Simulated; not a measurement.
**PbO2: computed property card**

PbO₂:
```cif
data_O4Pb2
_chemical_formula_sum 'Pb2 O4'
_space_group_name_H-M_alt 'P42/mnm'
_space_group_IT_number 136
_space_group_name_Hall '-P 4n 2n'
_cell_length_a 4.99852
_cell_length_b 4.99852
_cell_length_c 3.41046
_cell_angle_alpha 90.000
_cell_angle_beta 90.000
_cell_angle_gamma 90.000
loop_
_atom_site_label
_atom_site_type_symbol
_atom_site_symmetry_multiplicity
_atom_site_Wyckoff_symbol
_atom_site_fract_x
_atom_site_fract_y
_atom_site_fract_z
_atom_site_occupancy
Pb1 Pb 2 a 0.00000 0.00000 0.00000 1
O1 O 4 f 0.30765 0.30765 0.00000 1
```

Space group P4_2/mnm (No. 136), rutile; conventional cell a = b = 4.999 Å, c = 3.410 Å, α = β = γ = 90.00°.

Method: plane-wave PAW PBEsol. The cell and atoms are relaxed at this level. Other levels are named where they apply.

### Cell and energy

| Quantity | Result |
|---|---|
| Volume per atom | 14.20 Å³ |
| Density | 9.32 g/cm³ |
| Formation energy from the elements (no fitted shifts) | -0.83 eV/atom |

### Electronic structure

| Quantity | Result |
|---|---|
| Electronic character | metallic (no gap) |
| Density of states at the Fermi level | 0.05 states/eV per atom (mean over ±0.08 eV) |
| With spin–orbit coupling | no gap established: the bands come apart by less than 0.1 eV on a 6×6×9 mesh with 0.05 eV smearing, too little to tell from a metal |

### Mechanics

| Quantity | Value |
|---|---|
| Bulk modulus (Birch–Murnaghan fit) | 123 GPa |
| Pressure derivative B′ | 5.8 |

### Phonons

| Item | Result |
|---|---|
| Highest zone-centre frequency | 612 cm^-1 |
| Zone-centre stability | no imaginary mode at Γ, but the lowest optical mode lies at only 8 cm^-1, too soft to settle stability at this mesh and smearing |

Measured values beside these (the calculation is for a static lattice, so differences also hold thermal and zero-point effects unless the basis says static lattice):

```tsv
quantity	measured	PBEsol	basis and source
a (Å)	4.958	4.999	room temperature; as given in Zenji Hiroi, Progress in Solid State Chemistry (2015), arXiv:1503.02262
c (Å)	3.388	3.410	room temperature; as given in Zenji Hiroi, Progress in Solid State Chemistry (2015), arXiv:1503.02262
ΔH_f (eV/atom)	-0.95	-0.83	room temperature; 298 K; as given in arXiv:1811.08952
```

Symmetry was held in the PBEsol relaxation. A small band overlap can be real or an error of a semilocal functional. As this level gives no gap, phonon frequencies hold no LO–TO term and depend on the k-mesh and smearing (Fermi–Dirac, 0.1 eV here). The references are the lowest solids computed at this level, not always the standard phases (solids in place of the gases). Spin–orbit coupling is left out wherever it is not named.

Potentials: the later of the program's two PAW sets.
